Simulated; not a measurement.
**CH₆Si (singlet): correlated methods under varied settings at distance C1–H5 along a hydrogen transfer = 1.090 Å**

Aim: run CH₆Si (singlet) at one geometry under a spread of methods and options, and see what each costs and gives.

Method: the settings change from run to run; program: unnamed code, Gaussian basis.

2 further runs of the same task are left out: 2 that didn't finish.

**1. The system**

The geometry derives from fragments relaxed apart (PBE0/def2-TZVP) and kept rigid, so it is no stationary point. A hydrogen atom is moved between rigid fragments.

8 atoms, charge 0, spin multiplicity 1.

Atoms are counted from 1 here; the program's logs count them from 0.

Bond lengths: C1–H2 1.090 Å, C1–H3 1.090 Å, C1–H4 1.090 Å, C1–H5 1.090 Å, Si6–H7 1.526 Å, Si6–H8 1.526 Å. Angles: H2–C1–H3 109.5°, H2–C1–H4 109.5°, H2–C1–H5 109.5°, H3–C1–H4 109.5°, H3–C1–H5 109.5°, H4–C1–H5 109.5°, H7–Si6–H8 91.2°.

**2. CCSD on RHF/cc-pVDZ**

in.yaml

```yaml
crystal:
  periodic: [false, false, false]
  atoms:
    - {symbol: C, position_ang: [-1.924395, 0.038195, -0.000001]}
    - {symbol: H, position_ang: [-2.287601, 1.065495, 0.000000]}
    - {symbol: H, position_ang: [-2.287601, -0.475456, 0.889668]}
    - {symbol: H, position_ang: [-2.287601, -0.475456, -0.889669]}
    - {symbol: H, position_ang: [-0.834779, 0.038195, 0.000000]}
    - {symbol: Si, position_ang: [0.984605, 0.038195, 0.000000]}
    - {symbol: H, position_ang: [1.596785, -0.836090, 1.090013]}
    - {symbol: H, position_ang: [1.596785, -0.836089, -1.090012]}
basis:
  gaussian: {orbitals: cc-pVDZ}
magnetization: {spin_polarized: false}
correlation: {method: ccsd, electrons: all}
accuracy: high
```

Launch:

```bash
dft run in.yaml --threads 1 --pin off --events-out ev --progress --plain --max-ram 2393MiB
```

Standard output:

```text
Functional definition: HF
  name "HF"
  cite "Fock, Z. Phys. 61, 126 (1930) doi:10.1007/BF01340294"
  parent pbe
  exchange = exact_x
  correlation = 0
1434 factors; integrals over basis functions are off by at most 3.7e-9 eV
mean field evaluation 1: about -8983.3072 eV, gradient 2.0e1 eV
mean field evaluation 2: about -8983.3114 eV, gradient 2.0e1 eV
mean field evaluation 4: about -8984.7018 eV, gradient 2.1e0 eV
mean field evaluation 8: about -8984.7405 eV, gradient 4.8e-3 eV
mean field evaluation 16: about -8983.3082 eV, gradient 2.0e1 eV
mean field -8984.74046637 eV, -330.1831220634 hartree, gradient 2.2e-8 eV, S^2 0.000000; 0 other end points of the search recorded, 0 dependent functions left out; unrestricted orbitals would lower it
reference -8984.74046637 eV, -330.1831220634 hartree; 13, 13 occupied and 49, 49 virtual orbitals, 1434 factors
second order -7.34619987 eV of doubles, -0.00000000 eV of singles
cycle   1  -8.27950298 eV  change   -9.3e-1 eV  update   7.4e-2
cycle   2  -8.63080562 eV  change   -3.5e-1 eV  update   2.8e-2
cycle   3  -8.65724671 eV  change   -2.6e-2 eV  update   9.5e-3
cycle   4  -8.65572691 eV  change    1.5e-3 eV  update   4.3e-3
cycle   5  -8.65555996 eV  change    1.7e-4 eV  update   1.9e-3
cycle   6  -8.65535280 eV  change    2.1e-4 eV  update   1.1e-3
cycle   7  -8.65526107 eV  change    9.2e-5 eV  update   6.1e-4
cycle   8  -8.65538127 eV  change   -1.2e-4 eV  update   2.8e-4
cycle   9  -8.65536756 eV  change    1.4e-5 eV  update   9.8e-5
cycle  10  -8.65536015 eV  change    7.4e-6 eV  update   3.0e-5
cycle  11  -8.65536833 eV  change   -8.2e-6 eV  update   1.1e-5
cycle  12  -8.65536403 eV  change    4.3e-6 eV  update   4.0e-6
cycle  13  -8.65536347 eV  change    5.6e-7 eV  update   1.5e-6
cycle  14  -8.65536218 eV  change    1.3e-6 eV  update   4.4e-7
cycle  15  -8.65536174 eV  change    4.4e-7 eV  update   1.7e-7
cycle  16  -8.65536177 eV  change   -2.9e-8 eV  update   5.9e-8
cycle  17  -8.65536173 eV  change    3.8e-8 eV  update   3.8e-8
cycle  18  -8.65536178 eV  change   -4.7e-8 eV  update   2.8e-8
cycle  19  -8.65536205 eV  change   -2.7e-7 eV  update   1.5e-7
cycle  20  -8.65536213 eV  change   -7.6e-8 eV  update   5.9e-8
cycle  21  -8.65536216 eV  change   -3.4e-8 eV  update   1.9e-8
cycle  22  -8.65536217 eV  change   -1.1e-8 eV  update   6.6e-9
cycle  23  -8.65536218 eV  change   -3.5e-9 eV  update   2.1e-9
cycle  24  -8.65536218 eV  change   -1.6e-9 eV  update   1.0e-9
Total energy: -8993.39582855 eV, -330.5012007567 hartree
```

Run time: 7.5 s. Hardware: 1 thread of Intel Xeon Platinum 8259CL at 2.50GHz, shared host; peak memory 0.26 GiB.

From the report: correlation -8.6554 eV; T1 0.009; largest double amplitude 0.08.

**3. CASSCF(6,3)/6-31G**

in.yaml: that of step 2 with these lines changed.

```diff
@@ -12,5 +12,4 @@
 basis:
-  gaussian: {orbitals: cc-pVDZ}
-magnetization: {spin_polarized: false}
-correlation: {method: ccsd, electrons: all}
-accuracy: high
+  gaussian: {orbitals: 6-31G}
+correlation: {active_space: {window: {electrons: 6, orbitals: 3}}}
+scf: {lower_state_search: light}
```

The command is unchanged.

Standard output:

```text
Functional definition: HF
  name "HF"
  cite "Fock, Z. Phys. 61, 126 (1930) doi:10.1007/BF01340294"
  parent pbe
  exchange = exact_x
  correlation = 0
459 factors; integrals over basis functions are off by at most 2.1e-4 eV
mean field evaluation 1: about -8981.9951 eV, gradient 1.7e1 eV
mean field evaluation 2: about -8981.9917 eV, gradient 1.7e1 eV
mean field evaluation 4: about -8982.9105 eV, gradient 1.7e0 eV
mean field evaluation 8: about -8982.9321 eV, gradient 8.4e-3 eV
mean field -8982.93209643 eV, -330.1166656936 hartree, gradient 2.3e-6 eV, S^2 0.000000; 0 other end points of the search recorded, 0 dependent functions left out
reference -8982.93209643 eV, -330.1166656936 hartree; 13, 13 occupied and 21, 21 virtual orbitals, 459 factors
state -8982.93209643 eV, -330.1166656936 hartree
Total energy: -8982.93209643 eV, -330.1166656936 hartree
```

Run time: 2.2 s. Hardware: 1 thread of Intel Xeon Platinum 8259CL at 2.50GHz, shared host.

From the report: 1 determinant; active occupations 2.00, 2.00, 2.00. With so small a space the active step adds no correlation: the energy is the mean field's.

**4. CISD/cc-pVDZ**

in.yaml: that of step 3 with these lines changed.

```diff
@@ -12,4 +12,5 @@
 basis:
-  gaussian: {orbitals: 6-31G}
-correlation: {active_space: {window: {electrons: 6, orbitals: 3}}}
-scf: {lower_state_search: light}
+  gaussian: {orbitals: cc-pVDZ}
+correlation: {active_space: {ras: {orbitals: [7, 0, 49], electrons: 14, max_holes: 2, max_particles: 2}, fixed_orbitals: true}}
+scf: {lower_state_search: off}
+output: {forces: true}
```

Same command.

Standard output:

```text
Functional definition: HF
  name "HF"
  cite "Fock, Z. Phys. 61, 126 (1930) doi:10.1007/BF01340294"
  parent pbe
  exchange = exact_x
  correlation = 0
these checks for a lower state are left out or cut short: starts, cluster_reference, orbital_swaps, neighbouring_geometries, increment
570 factors; integrals over basis functions are off by at most 1.4e-3 eV
mean field evaluation 1: about -8983.3114 eV, gradient 2.0e1 eV
mean field evaluation 2: about -8983.3128 eV, gradient 2.0e1 eV
mean field evaluation 4: about -8984.7016 eV, gradient 2.1e0 eV
mean field evaluation 8: about -8984.7404 eV, gradient 4.8e-3 eV
mean field -8984.74042895 eV, -330.1831206880 hartree, gradient 5.6e-6 eV, S^2 0.000000; 0 other end points of the search recorded, 0 dependent functions left out
reference -8984.74042895 eV, -330.1831206880 hartree; 13, 13 occupied and 49, 49 virtual orbitals, 570 factors
state -8992.29924944 eV, -330.4609022175 hartree
the calculation of the forces begins
Total energy: -8992.29924944 eV, -330.4609022175 hartree
Atom 0 at    -1.924395     0.038195    -0.000001 Å, force    -1.398503    -0.592461     0.000000 eV/Å
Atom 1 at    -2.287601     1.065495     0.000000 Å, force     0.225517     0.351301    -0.000000 eV/Å
Atom 2 at    -2.287601    -0.475456     0.889668 Å, force    -0.084796    -0.176179     0.278631 eV/Å
Atom 3 at    -2.287601    -0.475456    -0.889669 Å, force    -0.084796    -0.176179    -0.278631 eV/Å
Atom 4 at    -0.834779     0.038195     0.000000 Å, force    -0.433602     0.155434     0.000000 eV/Å
Atom 5 at     0.984605     0.038195     0.000000 Å, force     2.678330     0.987942     0.000000 eV/Å
Atom 6 at     1.596785    -0.836090     1.090013 Å, force    -0.451075    -0.274929     0.117094 eV/Å
Atom 7 at     1.596785    -0.836089    -1.090012 Å, force    -0.451075    -0.274929    -0.117094 eV/Å
Dipole moment:    -0.311096    -0.058405     0.000000 e Å
Checks for a lower state left out: starts, cluster_reference, orbital_swaps, neighbouring_geometries, increment
```

It took 12 s on 1 thread of Intel Xeon Platinum 8259CL at 2.50GHz, shared host; peak memory 0.39 GiB.

From the report: 84,724 determinants.

**5. BCCD(T)/6-31G***

in.yaml: that of step 4 with these lines changed.

```diff
@@ -12,5 +12,6 @@
 basis:
-  gaussian: {orbitals: cc-pVDZ}
-correlation: {active_space: {ras: {orbitals: [7, 0, 49], electrons: 14, max_holes: 2, max_particles: 2}, fixed_orbitals: true}}
-scf: {lower_state_search: off}
-output: {forces: true}
+  gaussian: {orbitals: "6-31G*"}
+magnetization: {spin_polarized: false}
+hamiltonian: {xc: {name: PBE}}
+correlation: {method: bccd_t, electrons: outside_noble_gas}
+accuracy: high
```

The command is unchanged.

Standard output:

```text
Functional definition: PBE
  name "PBE"
  cite "Perdew, Burke & Ernzerhof, Phys. Rev. Lett. 77, 3865 (1996) doi:10.1103/PhysRevLett.77.3865"
  parent pbe
  parameter kappa = 0.804
  parameter beta = 0.06672455060314922
  exchange = pbe_x(kappa = kappa, mu = beta*pi^2/3)
  correlation = pbe_c(beta = beta)
1006 factors; integrals over basis functions are off by at most 3.2e-9 eV
mean field evaluation 1: about -8997.4790 eV, gradient 4.7e1 eV
mean field evaluation 2: about -8997.4639 eV, gradient 4.7e1 eV
mean field evaluation 4: about -9002.6462 eV, gradient 1.0e1 eV
mean field evaluation 8: about -9003.1796 eV, gradient 2.9e-1 eV
mean field evaluation 16: about -9003.1798 eV, gradient 3.5e-5 eV
mean field -9003.17978988 eV, -330.8607547038 hartree, gradient 9.4e-9 eV, S^2 0.000000; 0 other end points of the search recorded, 0 dependent functions left out
6 core orbitals not correlated: weight in the atoms' cores, before any rotation towards them, 1.000 or more for the frozen orbitals, at most 0.000 for the correlated occupied ones
reference -8983.59893238 eV, -330.1411714628 hartree; 7, 7 occupied and 33, 33 virtual orbitals, 1006 factors
second order -6.14234739 eV of doubles, -0.31373116 eV of singles
cycle   1  -7.03891207 eV  change   -5.9e-1 eV  update   7.5e-2
cycle   2  -7.30795047 eV  change   -2.7e-1 eV  update   2.7e-2
cycle   3  -7.38596129 eV  change   -7.8e-2 eV  update   1.1e-2
cycle   4  -7.38773793 eV  change   -1.8e-3 eV  update   3.8e-3
cycle   5  -7.38679012 eV  change    9.5e-4 eV  update   1.4e-3
cycle   6  -7.38664674 eV  change    1.4e-4 eV  update   4.6e-4
cycle   7  -7.38668456 eV  change   -3.8e-5 eV  update   1.5e-4
cycle   8  -7.38667502 eV  change    9.5e-6 eV  update   6.2e-5
cycle   9  -7.38666783 eV  change    7.2e-6 eV  update   2.8e-5
cycle  10  -7.38666563 eV  change    2.2e-6 eV  update   1.5e-5
cycle  11  -7.38666684 eV  change   -1.2e-6 eV  update   7.9e-6
cycle  12  -7.38666667 eV  change    1.7e-7 eV  update   4.2e-6
cycle  13  -7.38666799 eV  change   -1.3e-6 eV  update   1.4e-6
cycle  14  -7.38666751 eV  change    4.8e-7 eV  update   4.2e-7
cycle  15  -7.38666750 eV  change    1.3e-8 eV  update   1.1e-7
cycle  16  -7.38666742 eV  change    8.1e-8 eV  update   4.2e-8
cycle  17  -7.38666741 eV  change    1.0e-8 eV  update   2.7e-8
cycle  18  -7.38666777 eV  change   -3.7e-7 eV  update   1.5e-7
cycle  19  -7.38666784 eV  change   -6.9e-8 eV  update   5.8e-8
cycle  20  -7.38666789 eV  change   -4.7e-8 eV  update   2.1e-8
cycle  21  -7.38666789 eV  change   -5.4e-9 eV  update   7.7e-9
cycle  22  -7.38666790 eV  change   -1.7e-9 eV  update   2.6e-9
cycle  23  -7.38666790 eV  change  -4.0e-10 eV  update   1.0e-9
perturbative correction -0.17488369 eV, -0.0064268570 hartree
Total energy: -8991.16048396 eV, -330.4190533581 hartree
```

It took 5.5 s on 1 thread of Intel Xeon Platinum 8259CL at 2.50GHz, shared host.

From the report: correlation -7.5616 eV; largest double amplitude 0.08.

**6. All runs side by side**

```csv
level,correlated,functions,energy (eV),time
CCSD on RHF/cc-pVDZ,all,62,-8993.3958,7.5 s
"CASSCF(6,3)/6-31G",,34,-8982.9321,2.2 s
CISD/cc-pVDZ,valence,62,-8992.2992,12 s
BCCD(T)/6-31G* (on PBE orbitals),outside noble gas,46,-8991.1605,5.5 s
```

**7. Outcome**

| quantity | value |
| --- | --- |
| runs | 4 |
| quickest | CASSCF(6,3)/6-31G, 2.2 s |
| slowest | CISD/cc-pVDZ, 12 s |

**Reading.** Total energies in different bases, with other cores or another treatment of relativity can't be set against each other. CISD/cc-pVDZ took 5 times as long as CASSCF(6,3)/6-31G; the jobs differ in more than the method.
